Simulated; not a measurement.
# SiH4+ (doublet): one geometry, many settings at scale of all distances = 1.752

What do other methods and options give for SiH4+ (doublet) at this geometry, and how long do they take?

Program: an electronic-structure code, Gaussian basis. Level of theory: the settings change from run to run. These are calculated values, not measurements.

18 further runs of the same task are left out: 15 that didn't finish, 3 set aside as unsound or not needed.

## Step 1: The system

The geometry derives from a PBE0/def2-TZVP stationary point (not a proven minimum). All distances are scaled together.

5 atoms, charge 1, spin multiplicity 2.

Atoms are counted from 1 here; the program's logs count them from 0.

No contacts short enough for the rule that draws bonds.

## Step 2: MP2 on UHF/6-31G

in.yaml

```yaml
crystal:
  periodic: [false, false, false]
  atoms:
    - {symbol: Si, position_ang: [0.000000, 0.000000, 0.000000]}
    - {symbol: H, position_ang: [-0.019563, 1.911185, 1.898781]}
    - {symbol: H, position_ang: [-0.029509, -1.898869, 1.910970]}
    - {symbol: H, position_ang: [0.029509, 1.898869, -1.910970]}
    - {symbol: H, position_ang: [0.019563, -1.911185, -1.898781]}
basis:
  gaussian: {orbitals: 6-31G, fitting: {mean_field: def2-universal-jkfit}}
total_charge: 1
magnetization: {spin_polarized: true, initial_magnetization: 1}
correlation: {method: mp2, electrons: all}
output: {forces: true}
```

Started as:

```
$ dft run in.yaml --threads 1 --pin off --events-out ev --progress --plain --max-ram 2393MiB
```

The log of the run, shortened:

```text
Functional definition: HF
  name "HF"
  cite "Fock, Z. Phys. 61, 126 (1930) doi:10.1007/BF01340294"
  parent pbe
[...]
200 factors; integrals over basis functions are off by at most 1.6e-1 eV
[...]
mean field -7906.35734537 eV, -290.5532733207 hartree, gradient 2.6e-6 eV, S^2 2.491780; 23 other end points of the search recorded, 0 dependent functions left out
reference -7906.35734537 eV, -290.5532733207 hartree; 9, 8 occupied and 12, 13 virtual orbitals, 200 factors
second order -0.66648696 eV of doubles, -0.00000000 eV of singles
[...]
WARN: the results are in doubt because the forces break the atoms' symmetry
Total energy: -7907.02383232 eV, -290.5777662647 hartree
Atom 0 at     0.000000     0.000000     0.000000 Å, force    -0.000878     0.085740     0.085183 eV/Å
Atom 1 at    -0.019563     1.911185     1.898781 Å, force     0.000725    -0.070870    -0.070410 eV/Å
Atom 2 at    -0.029509    -1.898869     1.910970 Å, force     0.004219     0.254486    -0.276644 eV/Å
Atom 3 at     0.029509     1.898869    -1.910970 Å, force    -0.004009    -0.275023     0.256240 eV/Å
Atom 4 at     0.019563    -1.911185    -1.898781 Å, force    -0.000058     0.005667     0.005630 eV/Å
Dipole moment:    -0.000022     0.002163     0.002149 e Å
In doubt: the forces break the atoms' symmetry
```

Wall time 0.3 s (1 thread of AMD EPYC 9R45, shared host).

From the report: ⟨S²⟩ of the determinant 2.492 (pure doublet: 0.75). The determinant is far from a pure spin state, so its energy mixes those of several spin states (harmless only where they are near-degenerate, as at dissociation). The program marks this result as in doubt; its last lines say why.

## Step 3: CCSDT(Q)/STO-3G

Changes to in.yaml since step 2:

```diff
@@ -9,6 +9,7 @@
 basis:
-  gaussian: {orbitals: 6-31G, fitting: {mean_field: def2-universal-jkfit}}
+  gaussian: {orbitals: STO-3G}
 total_charge: 1
 magnetization: {spin_polarized: true, initial_magnetization: 1}
-correlation: {method: mp2, electrons: all}
+hamiltonian: {xc: {name: r2SCAN}, pseudopotentials: {relativity: scalar}}
+correlation: {method: ccsdt_q, electrons: outside_noble_gas}
 output: {forces: true}
```

The command is unchanged.

The log of the run, shortened:

```text
Functional definition: r2SCAN
  name "r2SCAN"
  cite "Furness, Kaplan, Ning, Perdew & Sun, J. Phys. Chem. Lett. 11, 8208 (2020) doi:10.1021/acs.jpclett.0c02405"
  cite "Furness, Kaplan, Ning, Perdew & Sun, J. Phys. Chem. Lett. 11, 9248 (2020) doi:10.1021/acs.jpclett.0c03077"
  parent r2scan
[...]
194 factors; integrals over basis functions are off by at most 2.9e-8 eV
[...]
mean field -7840.42821671 eV, -288.1304225309 hartree, gradient 1.8e-6 eV, S^2 2.281222; 19 other end points of the search recorded, 0 dependent functions left out
5 core orbitals not correlated: weight in the atoms' cores, before any rotation towards them, 1.000 or more for the frozen orbitals, at most 0.000 for the correlated occupied ones
reference -7826.75621731 eV, -287.6279858202 hartree; 4, 3 occupied and 4, 5 virtual orbitals, 194 factors
second order -0.55171669 eV of doubles, -0.69865963 eV of singles
cycle   1  -1.67438021 eV  change   -4.1e-1 eV  update   8.3e-2
[...]
cycle  39  -2.21026866 eV  change    2.2e-7 eV  update   9.6e-8
perturbative correction -0.00376235 eV, -0.0001382637 hartree
WARN: these amplitudes may be one of several solutions (largest doubles amplitude 0.60, level shift 0.00 eV)
[...]
WARN: the results are in doubt because the forces break the atoms' symmetry
Total energy: -7828.97024831 eV, -287.7093499589 hartree
Relativity: scalar
Atom 0 at     0.000000     0.000000     0.000000 Å, force     0.000400     0.025728    -0.025892 eV/Å
Atom 1 at    -0.019563     1.911185     1.898781 Å, force     0.005255    -0.508988    -0.509138 eV/Å
Atom 2 at    -0.029509    -1.898869     1.910970 Å, force     0.002162     0.139147    -0.140034 eV/Å
Atom 3 at     0.029509     1.898869    -1.910970 Å, force    -0.002616    -0.168329     0.169402 eV/Å
Atom 4 at     0.019563    -1.911185    -1.898781 Å, force    -0.005201     0.512441     0.505662 eV/Å
Dipole moment:     0.000004     0.000235    -0.000237 e Å
In doubt: the forces break the atoms' symmetry
```

Run time: 11 s. Hardware: 1 thread of AMD EPYC 9R45, shared host.

From the report: ⟨S²⟩ of the determinant 2.281 (pure doublet: 0.75); correlation -2.2140 eV; T1 0.062; largest double amplitude 0.60. The determinant is far from a pure spin state, so its energy mixes those of several spin states (harmless only where they are near-degenerate, as at dissociation). The orbitals are Kohn-Sham ones, so correlation energy and T1 don't compare with those on Hartree-Fock orbitals. Mind the lines of doubt at the end of the log.

## Step 4: CCSDTQ on ROHF/STO-3G

Changes to in.yaml since step 3:

```diff
@@ -11,5 +11,3 @@
 total_charge: 1
-magnetization: {spin_polarized: true, initial_magnetization: 1}
-hamiltonian: {xc: {name: r2SCAN}, pseudopotentials: {relativity: scalar}}
-correlation: {method: ccsdt_q, electrons: outside_noble_gas}
-output: {forces: true}
+magnetization: {spin_polarized: false, initial_magnetization: 1}
+correlation: {method: ccsdtq, electrons: valence}
```

Same command.

The log of the run, shortened:

```text
Functional definition: HF
  name "HF"
  cite "Fock, Z. Phys. 61, 126 (1930) doi:10.1007/BF01340294"
  parent pbe
[...]
194 factors; integrals over basis functions are off by at most 2.7e-8 eV
[...]
mean field -7806.13134944 eV, -286.8700359059 hartree, gradient 9.7e-7 eV, S^2 0.750000; 11 other end points of the search recorded, 0 dependent functions left out
[...]
determinant -7806.13134944 eV, -286.8700359059 hartree, with singles and doubles -7814.39003994 eV, -287.1735371842 hartree
determinant -7804.42856015 eV, -286.8074595538 hartree, with singles and doubles -7813.63634170 eV, -287.1458392846 hartree
determinant -7804.42856014 eV, -286.8074595536 hartree, with singles and doubles -7813.63634272 eV, -287.1458393221 hartree
determinant -7804.35034040 eV, -286.8045850310 hartree, with singles and doubles -7813.43957099 eV, -287.1386080942 hartree
[...]
determinant -7804.35034040 eV, -286.8045850310 hartree, with singles and doubles -7813.36784815 eV, -287.1359723287 hartree
determinant -7803.03255911 eV, -286.7561574619 hartree, with singles and doubles -7816.21920555 eV, -287.2407577801 hartree
unrestricted determinant -7815.31631828 eV, -287.2075772852 hartree, S^2 2.6283
5 core orbitals not correlated: weight in the atoms' cores, before any rotation towards them, 1.000 or more for the frozen orbitals, at most 0.000 for the correlated occupied ones
reference -7804.42856014 eV, -286.8074595536 hartree; 4, 3 occupied and 4, 5 virtual orbitals, 194 factors
second order -6.43366617 eV of doubles, -0.89395431 eV of singles
cycle   1  -11.84402663 eV  change    9.9e-7 eV  update   2.8e-2
[...]
the amplitudes didn't converge, or were refused; trying again from first-order amplitudes
[...]
cycle  76  -11.95902069 eV  change    2.2e-7 eV  update   9.3e-8
WARN: these amplitudes may be one of several solutions (largest doubles amplitude 0.97, level shift 13.10 eV)
Total energy: -7816.38758083 eV, -287.2469454578 hartree
```

Run time: 22 s. Hardware: 1 thread of AMD EPYC 9R45, shared host.

From the report: correlation -11.9590 eV; T1 0.137; largest double amplitude 0.97. The report flags that the cluster equations may have other roots.

## Step 5: All runs side by side

 † marks a result that the program doubts.

```csv
level,correlated,functions,energy (eV),time
MP2 on UHF/6-31G †,all,21,-7907.0238,0.3 s
"CCSDT(Q)/STO-3G (on r2SCAN orbitals, relativity set) †",outside noble gas,13,-7828.9702,11 s
CCSDTQ on ROHF/STO-3G †,valence,13,-7816.3876,22 s
```

## Step 6: What came out

```
quantity                          value
    runs                              3
quickest      MP2 on UHF/6-31G †, 0.3 s
 slowest  CCSDTQ on ROHF/STO-3G †, 22 s
```

In words: Total energies in different bases, with other cores or another treatment of relativity can't be set against each other. CCSDTQ on ROHF/STO-3G † took 72 times as long as MP2 on UHF/6-31G †; the jobs differ in more than the method.
